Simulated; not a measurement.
# The silicon atom (triplet): density functionals in def2-QZVPP

What do functionals of several rungs give for the silicon atom (triplet)?

Program: an electronic-structure code, Gaussian basis. Level of theory: def2-QZVPP, all electrons in the functionals, frozen cores in the correlation of double hybrids and RPA. These are calculated values, not measurements.

Plan: SPW92, PBE, BLYP, revPBE, r2SCAN, B97M-V, PBE0, B3LYP, r2SCANh, r2SCAN0, BHLYP, CAM-B3LYP, wB97X-V, wB97M-V, HSE06, B2PLYP, PBE-QIDH.

### Step 1. The atom

A free atom, in its lowest state of this spin that the program finds.

1 atom, charge 0, spin multiplicity 3.

No dispersion term is added; B97M-V, wB97X-V, wB97M-V hold VV10 nonlocal correlation. B3LYP takes the VWN-RPA correlation. HSE06 is the plane-wave form.

### Step 2. SPW92 (unrestricted)

File in.yaml:

```yaml
crystal:
  periodic: [false, false, false]
  atoms:
    - {symbol: Si, position_ang: [0.000000, 0.000000, 0.000000]}
basis:
  gaussian: {orbitals: "def2-QZVPP.json"}
magnetization: {spin_polarized: true, initial_magnetization: 2}
hamiltonian: {xc: {name: SPW92}}
```

On the command line:

```bash
dft run in.yaml --threads 1 --pin off --events-out ev --progress --plain --max-ram 2611MiB
```

What it wrote:

```text
Functional definition: SPW92
  name "SPW92"
  cite "Dirac, Proc. Camb. Phil. Soc. 26, 376 (1930) doi:10.1017/S0305004100016108"
  cite "Slater, Phys. Rev. 81, 385 (1951) doi:10.1103/PhysRev.81.385"
  cite "Perdew & Wang, Phys. Rev. B 45, 13244 (1992) doi:10.1103/PhysRevB.45.13244"
  exchange = slater_x
  correlation = pw_c
353 factors; their error is unknown
mean field evaluation 1: about -7842.6337 eV, gradient 3.8e0 eV
mean field evaluation 2: about -7842.6497 eV, gradient 3.7e0 eV
mean field evaluation 4: about -7842.7335 eV, gradient 1.7e0 eV
mean field evaluation 8: about -7842.7335 eV, gradient 1.7e0 eV
mean field evaluation 16: about -7842.7576 eV, gradient 6.0e-2 eV
mean field -7842.75759906 eV, -288.2160257535 hartree, gradient 5.7e-6 eV, S^2 2.001637; 1 other end points of the search recorded, 0 dependent functions left out
reference -7842.75762129 eV, -288.2160265704 hartree; 8, 6 occupied and 62, 64 virtual orbitals, 353 factors
Total energy: -7842.75762129 eV, -288.2160265704 hartree
```

It took 0.61 s on 1 thread of Intel Xeon, shared host.

From the report: ⟨S²⟩ of the determinant 2.002 (pure triplet: 2.00).

### Step 3. PBE (unrestricted)

Changes to in.yaml since step 2:

```diff
@@ -7,2 +7,3 @@
 magnetization: {spin_polarized: true, initial_magnetization: 2}
-hamiltonian: {xc: {name: SPW92}}
+hamiltonian: {xc: {name: PBE}}
+output: {orbitals: {seedname: orbitals}}
```

Same command.

What it wrote:

```text
Functional definition: PBE
  name "PBE"
  cite "Perdew, Burke & Ernzerhof, Phys. Rev. Lett. 77, 3865 (1996) doi:10.1103/PhysRevLett.77.3865"
  parent pbe
  parameter kappa = 0.804
  parameter beta = 0.06672455060314922
  exchange = pbe_x(kappa = kappa, mu = beta*pi^2/3)
  correlation = pbe_c(beta = beta)
353 factors; their error is unknown
mean field evaluation 1: about -7870.3046 eV, gradient 3.7e0 eV
mean field evaluation 2: about -7870.4100 eV, gradient 2.5e0 eV
mean field evaluation 4: about -7870.4429 eV, gradient 8.7e-2 eV
mean field evaluation 8: about -7870.4415 eV, gradient 5.2e-4 eV
mean field evaluation 16: about -7870.4415 eV, gradient 1.2e-4 eV
mean field -7870.44148679 eV, -289.2333898627 hartree, gradient 2.3e-5 eV, S^2 2.004145; 2 other end points of the search recorded, 0 dependent functions left out
reference -7870.44151567 eV, -289.2333909242 hartree; 8, 6 occupied and 62, 64 virtual orbitals, 353 factors
Total energy: -7870.44151567 eV, -289.2333909242 hartree
```

Run time: 1.2 s. Hardware: 1 thread of Intel Xeon, shared host.

From the report: ⟨S²⟩ of the determinant 2.004 (pure triplet: 2.00).

### Step 4. BLYP (unrestricted)

Changes to in.yaml since step 3:

```diff
@@ -7,3 +7,2 @@
 magnetization: {spin_polarized: true, initial_magnetization: 2}
-hamiltonian: {xc: {name: PBE}}
-output: {orbitals: {seedname: orbitals}}
+hamiltonian: {xc: {name: BLYP}}
```

The command is unchanged.

What it wrote:

```text
Functional definition: BLYP
  name "BLYP"
  cite "Becke, Phys. Rev. A 38, 3098 (1988) doi:10.1103/PhysRevA.38.3098"
  cite "Lee, Yang & Parr, Phys. Rev. B 37, 785 (1988) doi:10.1103/PhysRevB.37.785"
  parameter beta = 0.0042
  parameter a = 0.04918
  parameter b = 0.132
  parameter c = 0.2533
  parameter d = 0.349
  exchange = b88_x(beta = beta)
  correlation = lyp_c(a = a, b = b, c = c, d = d)
353 factors; their error is unknown
mean field evaluation 1: about -7874.5244 eV, gradient 4.1e0 eV
mean field evaluation 2: about -7874.6269 eV, gradient 3.3e0 eV
mean field evaluation 4: about -7874.6790 eV, gradient 8.4e-2 eV
mean field evaluation 8: about -7874.6775 eV, gradient 2.9e-4 eV
mean field evaluation 16: about -7874.6775 eV, gradient 3.1e-6 eV
mean field -7874.67749717 eV, -289.3890603730 hartree, gradient 1.3e-5 eV, S^2 2.003189; 1 other end points of the search recorded, 0 dependent functions left out
reference -7874.67769327 eV, -289.3890675795 hartree; 8, 6 occupied and 62, 64 virtual orbitals, 353 factors
Total energy: -7874.67769327 eV, -289.3890675795 hartree
```

Run time: 0.91 s. Hardware: 1 thread of Intel Xeon, shared host.

From the report: ⟨S²⟩ of the determinant 2.003 (pure triplet: 2.00).

### Step 5. revPBE (unrestricted)

Changes to in.yaml since step 4:

```diff
@@ -7,2 +7,2 @@
 magnetization: {spin_polarized: true, initial_magnetization: 2}
-hamiltonian: {xc: {name: BLYP}}
+hamiltonian: {xc: {name: revPBE}}
```

Same command.

What it wrote:

```text
Functional definition: revPBE
  name "revPBE"
  cite "Zhang & Yang, Phys. Rev. Lett. 80, 890 (1998) doi:10.1103/PhysRevLett.80.890"
  cite "Perdew, Burke & Ernzerhof, Phys. Rev. Lett. 77, 3865 (1996) doi:10.1103/PhysRevLett.77.3865"
  parameter kappa = 1.245
  parameter beta = 0.06672455060314922
  exchange = pbe_x(kappa = kappa, mu = beta*pi^2/3)
  correlation = pbe_c(beta = beta)
353 factors; their error is unknown
mean field evaluation 1: about -7872.8140 eV, gradient 3.6e0 eV
mean field evaluation 2: about -7872.9196 eV, gradient 2.4e0 eV
mean field evaluation 4: about -7872.9489 eV, gradient 9.4e-2 eV
mean field evaluation 8: about -7872.9475 eV, gradient 7.7e-4 eV
mean field evaluation 16: about -7872.9475 eV, gradient 4.7e-6 eV
mean field -7872.94753081 eV, -289.3254852817 hartree, gradient 4.1e-5 eV, S^2 2.004834; 2 other end points of the search recorded, 0 dependent functions left out
reference -7872.94756689 eV, -289.3254866078 hartree; 8, 6 occupied and 62, 64 virtual orbitals, 353 factors
Total energy: -7872.94756689 eV, -289.3254866078 hartree
```

It took 1 s on 1 thread of Intel Xeon, shared host.

From the report: ⟨S²⟩ of the determinant 2.005 (pure triplet: 2.00).

### Step 6. r2SCAN (unrestricted)

Changes to in.yaml since step 5:

```diff
@@ -7,2 +7,2 @@
 magnetization: {spin_polarized: true, initial_magnetization: 2}
-hamiltonian: {xc: {name: revPBE}}
+hamiltonian: {xc: {name: r2SCAN}}
```

Launched as before.

What it wrote, shortened:

```text
Functional definition: r2SCAN
  name "r2SCAN"
  cite "Furness, Kaplan, Ning, Perdew & Sun, J. Phys. Chem. Lett. 11, 8208 (2020) doi:10.1021/acs.jpclett.0c02405"
  cite "Furness, Kaplan, Ning, Perdew & Sun, J. Phys. Chem. Lett. 11, 9248 (2020) doi:10.1021/acs.jpclett.0c03077"
  parent r2scan
[...]
353 factors; their error is unknown
[...]
mean field -7873.63965608 eV, -289.3509204162 hartree, gradient 1.0e-5 eV, S^2 2.010032; 10 other end points of the search recorded, 0 dependent functions left out
reference -7873.63966952 eV, -289.3509209100 hartree; 8, 6 occupied and 62, 64 virtual orbitals, 353 factors
Total energy: -7873.63966952 eV, -289.3509209100 hartree
```

It took 5.5 s on 1 thread of Intel Xeon, shared host.

From the report: ⟨S²⟩ of the determinant 2.010 (pure triplet: 2.00).

### Step 7. B97M-V (unrestricted)

Changes to in.yaml since step 6:

```diff
@@ -7,2 +7,2 @@
 magnetization: {spin_polarized: true, initial_magnetization: 2}
-hamiltonian: {xc: {name: r2SCAN}}
+hamiltonian: {xc: {name: B97M-V}}
```

Same command.

What it wrote, shortened:

```text
Functional definition: B97M-V
  name "B97M-V"
  cite "Mardirossian & Head-Gordon, J. Chem. Phys. 142, 074111 (2015) doi:10.1063/1.4907719"
  cite "Becke, J. Chem. Phys. 107, 8554 (1997) doi:10.1063/1.475007"
  cite "Vydrov & Van Voorhis, J. Chem. Phys. 133, 244103 (2010) doi:10.1063/1.3521275"
  # Of w^i u^j: cxij and so on, Table III.
[...]
  gx(w, u) = cx00 + cx01*u + cx02*u^2 + (cx10 + cx11*u)*w
  gss(w, u) = css00 + css02*u^2 + css10*w + (css32*w^3 + css42*w^4)*u^2
  gos(w, u) = cos00 + cos01*u + cos03*u^3 + cos10*w + cos32*w^3*u^2
[...]
      + integral(e_c_pw_mod_opposite_spin*gos(b97_w_opposite, b97_u_opposite)) + vv10(b, c)
353 factors; their error is unknown
[...]
mean field -7872.24257340 eV, -289.2995785749 hartree, gradient 7.6e-6 eV, S^2 2.004495; 1 other end points of the search recorded, 0 dependent functions left out
reference -7872.24261568 eV, -289.2995801285 hartree; 8, 6 occupied and 62, 64 virtual orbitals, 353 factors
Total energy: -7872.24261568 eV, -289.2995801285 hartree
```

Wall time 2.7 s (1 thread of Intel Xeon, shared host).

From the report: ⟨S²⟩ of the determinant 2.004 (pure triplet: 2.00).

### Step 8. PBE0 (unrestricted)

Changes to in.yaml since step 7:

```diff
@@ -7,2 +7,3 @@
 magnetization: {spin_polarized: true, initial_magnetization: 2}
-hamiltonian: {xc: {name: B97M-V}}
+hamiltonian: {xc: {name: PBE0}}
+output: {orbitals: {seedname: orbitals}}
```

Launched as before.

What it wrote:

```text
Functional definition: PBE0
  name "PBE0"
  cite "Adamo & Barone, J. Chem. Phys. 110, 6158 (1999) doi:10.1063/1.478522"
  cite "Perdew, Burke & Ernzerhof, Phys. Rev. Lett. 77, 3865 (1996) doi:10.1103/PhysRevLett.77.3865"
  parent pbe
  parameter a = 0.25
  parameter kappa = 0.804
  parameter beta = 0.06672455060314922
  exchange = (1 - a)*pbe_x(kappa = kappa, mu = beta*pi^2/3) + a*exact_x
  correlation = pbe_c(beta = beta)
373 factors; their error is unknown
mean field evaluation 1: about -7871.0394 eV, gradient 3.1e0 eV
mean field evaluation 2: about -7871.1168 eV, gradient 1.3e0 eV
mean field evaluation 4: about -7871.1238 eV, gradient 6.3e-2 eV
mean field evaluation 8: about -7871.1294 eV, gradient 8.6e-4 eV
mean field -7871.12939804 eV, -289.2586701349 hartree, gradient 4.9e-6 eV, S^2 2.005819; 0 other end points of the search recorded, 0 dependent functions left out
reference -7871.12942007 eV, -289.2586709445 hartree; 8, 6 occupied and 62, 64 virtual orbitals, 373 factors
Total energy: -7871.12942007 eV, -289.2586709445 hartree
```

Run time: 0.83 s. Hardware: 1 thread of Intel Xeon, shared host.

From the report: ⟨S²⟩ of the determinant 2.006 (pure triplet: 2.00).

### Step 9. B3LYP (unrestricted)

Changes to in.yaml since step 8:

```diff
@@ -7,3 +7,2 @@
 magnetization: {spin_polarized: true, initial_magnetization: 2}
-hamiltonian: {xc: {name: PBE0}}
-output: {orbitals: {seedname: orbitals}}
+hamiltonian: {xc: {name: B3LYP}}
```

Same command.

What it wrote, shortened:

```text
Functional definition: B3LYP
  name "B3LYP"
  cite "Stephens, Devlin, Chabalowski & Frisch, J. Phys. Chem. 98, 11623 (1994) doi:10.1021/j100096a001"
  cite "Becke, Phys. Rev. A 38, 3098 (1988) doi:10.1103/PhysRevA.38.3098"
  cite "Lee, Yang & Parr, Phys. Rev. B 37, 785 (1988) doi:10.1103/PhysRevB.37.785"
  cite "Vosko, Wilk & Nusair, Can. J. Phys. 58, 1200 (1980) doi:10.1139/p80-159"
[...]
368 factors; their error is unknown
[...]
mean field -7875.03921014 eV, -289.4023530793 hartree, gradient 3.6e-5 eV, S^2 2.004132; 2 other end points of the search recorded, 0 dependent functions left out
reference -7875.03935616 eV, -289.4023584455 hartree; 8, 6 occupied and 62, 64 virtual orbitals, 368 factors
Total energy: -7875.03935616 eV, -289.4023584455 hartree
```

It took 1.7 s on 1 thread of Intel Xeon, shared host.

From the report: ⟨S²⟩ of the determinant 2.004 (pure triplet: 2.00).

### Step 10. r2SCANh (unrestricted)

Changes to in.yaml since step 9:

```diff
@@ -7,2 +7,2 @@
 magnetization: {spin_polarized: true, initial_magnetization: 2}
-hamiltonian: {xc: {name: B3LYP}}
+hamiltonian: {xc: {name: r2SCANh}}
```

Launched as before.

What it wrote, shortened:

```text
Functional definition: r2SCANh
  name "r2SCANh"
  cite "Bursch, Neugebauer, Ehlert & Grimme, J. Chem. Phys. 156, 134105 (2022) doi:10.1063/5.0086040"
  cite "Furness, Kaplan, Ning, Perdew & Sun, J. Phys. Chem. Lett. 11, 8208 (2020) doi:10.1021/acs.jpclett.0c02405"
  cite "Furness, Kaplan, Ning, Perdew & Sun, J. Phys. Chem. Lett. 11, 9248 (2020) doi:10.1021/acs.jpclett.0c03077"
  parent r2scan
[...]
353 factors; their error is unknown
[...]
mean field -7873.61487662 eV, -289.3500097880 hartree, gradient 3.2e-5 eV, S^2 2.010215; 1 other end points of the search recorded, 0 dependent functions left out
reference -7873.61488889 eV, -289.3500102388 hartree; 8, 6 occupied and 62, 64 virtual orbitals, 353 factors
Total energy: -7873.61488889 eV, -289.3500102388 hartree
```

Wall time 2.9 s (1 thread of Intel Xeon, shared host).

From the report: ⟨S²⟩ of the determinant 2.010 (pure triplet: 2.00).

(Part 1 of 2 ends here.)
